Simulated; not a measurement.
Q: V (bcc (W type), space group No. 229) is relaxed with plane-wave PAW LDA. What lattice parameters of the conventional cell result?

A: a = 2.926 Å.

Measured, for comparison: a (Å) 3.021 [static lattice; 0 K; as given in Daniel Mejia-Rodriguez, S. B. Trickey, Physical review. B. (2018), arXiv:1807.09216] against 2.926. The calculation is for a static lattice.

Space group Im-3m (bcc (W type)). The cell was relaxed with LDA under the symmetry of its start. No spin polarisation was allowed.

Potentials: the earlier of the program's two PAW sets. The files were generated under PBE; for other functionals the program regenerates the frozen cores, and for LDA and PBEsol the local potential too.
